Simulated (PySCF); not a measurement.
# Acetonitrile, trifluoro- (C2F3N): geometry, NMR shifts, spin-spin couplings and electronic excitations

Aim: predict the NMR shifts, spin-spin couplings and electronic excitations of Acetonitrile, trifluoro- (C2F3N) (`N#CC(F)(F)F`).

Programs: PySCF 2.14.0, with density-fitted response routines of our own. Each step states its level of theory. These are calculated values for one molecule in the gas phase, unless marked as measured. Atoms are numbered from 0 throughout.

**1. The molecule as given**

6 atoms, charge 0, multiplicity 1; geometry from: MMFF94s. The atoms were then displaced at random by about 0.03 Å, so the start is not that level's minimum.

Bonds of the start (Å): N0–C1 1.24, C1–C2 1.51, C2–F3 1.29, C2–F4 1.33, C2–F5 1.35.

**2. Relaxing the molecule at PBE0-D3(BJ)/def2-SVP**

What the job is given:

```
{"job": {"xc": "PBE0", "basis": "def2-SVP", "d3": "d3bj", "grid": 1, "shake": 0.03, "kind": "geom"}, "charge": 0, "multiplicity": 1}
N      2.256410    -0.053490     0.036240
C      1.013390    -0.002700     0.004650
C     -0.495810    -0.011550    -0.030650
F     -0.811570    -1.003110    -0.790730
F     -0.950310    -0.196870     1.209510
F     -0.948990     1.171700    -0.498300
```

The run is started by

```bash
> OMP_NUM_THREADS=1 python probes_run.py task.json out
```

This one command runs all jobs of the session in turn.

**Question.** This job is followed by: GIAO PBE0/pcSseg-1 NMR shielding, non-relativistic, gas phase; B3LYP/pcJ-1 indirect spin-spin coupling, non-relativistic, gas phase; TDDFT B3LYP/def2-SVPD, vertical, gas phase, core orbitals frozen in the response; GIAO PBE/pcSseg-2 NMR shielding, non-relativistic, gas phase. What will the session give for the following? point group; rotational constants (main isotopes); 13C shifts against TMS (PBE0/pcSseg-1); 15N shifts against NH3 (PBE0/pcSseg-1); 19F shifts against CFCl3 (PBE0/pcSseg-1, means over atoms taken as alike); largest coupling of the table (B3LYP/pcJ-1); lowest singlet (B3LYP/def2-SVPD); brightest single state of those computed; lowest triplet; vertical ionisation energy (ΔSCF); vertical electron affinity (ΔSCF); range of the shift of F3.

The runs gave:

```
                                                                 quantity                                             value
                                                              point group                                               C3v
                                     rotational constants (main isotopes)                              5.73, 2.96, 2.96 GHz
                                   13C shifts against TMS (PBE0/pcSseg-1)                                  114.0, 113.8 ppm
                                   15N shifts against NH3 (PBE0/pcSseg-1)                                         315.1 ppm
19F shifts against CFCl3 (PBE0/pcSseg-1, means over atoms taken as alike)                                         -67.0 ppm
                                 measured, and computed on the same scale                             F3 σ 251.7, 244.2 ppm
                              largest coupling of the table (B3LYP/pcJ-1)                          1J(C,F) C2–F3, -340.5 Hz
                                         lowest singlet (B3LYP/def2-SVPD)                       7.54 eV (164 nm), f = 0.000
                                 brightest single state of those computed                       state 7, 9.98 eV, f = 0.046
                                                           lowest triplet                                           6.09 eV
                                        vertical ionisation energy (ΔSCF)                                          14.31 eV
                                        vertical electron affinity (ΔSCF)  -1.37 eV (unbound: the value hangs on the basis)
                                                 range of the shift of F3                                -77.1 to -67.0 ppm
```

In words: The start was shaken at random, so part of the energy gained undoes that. The optimisation took 7 steps and gained 0.553 eV; among the close pairs (by a distance rule), N0–C1 changed most, from 1.244 to 1.154 Å. At PBE0/pcSseg-1: The largest span, 505 ppm, is at N0, where the paramagnetic term is -386 ppm. The one measured 19F shielding is missed by -7.5 ppm (computed less measured, unscaled). Vibration and temperature are missing from the calculation, so part of the miss against the measured shifts is not the functional's. Of the pairs tabulated at B3LYP/pcJ-1, C2–F3 (mean over like pairs) couples most strongly (-340.5 Hz; Fermi contact -310.7 Hz). Density functionals describe couplings to fluorine poorly, F–F couplings above all, so those rows are rough. The dipole moment, 1.37 D, compares with 1.33 D measured (one conformer here). Across the 2 runs the shift of F3 (with its like atoms) moves most, between -77.1 (PBE/pcSseg-2) and -67.0 ppm (PBE0/pcSseg-1).

**Sources of the measured values.**

M. E. Harding, PhD thesis, Mainz 2008 (Harding, Lenhart, Auer, Gauss, JCP 2008, 128, 244111) reports, for the gas: 19F shielding of F3, F4, F5 251.7 ppm.

From NIST CCCBDB Release 22 (SRD 101), experimental dipoles, for the gas: dipole moment 1.33 D.

Wall times with 6 atoms in the input: PBE0/pcSseg-1 NMR shielding, 8.6 s; B3LYP/pcJ-1 indirect spin-spin coupling, 23 s; PBE0-D3(BJ)/def2-SVP geometry optimisation, 25 s; PBE/pcSseg-2 NMR shielding, 30 s; TDDFT B3LYP/def2-SVPD, 88 s. They ran on one thread of Arm Neoverse N1. The times give a sense of scale, and aren't a controlled comparison. The hosts were shared with other jobs.
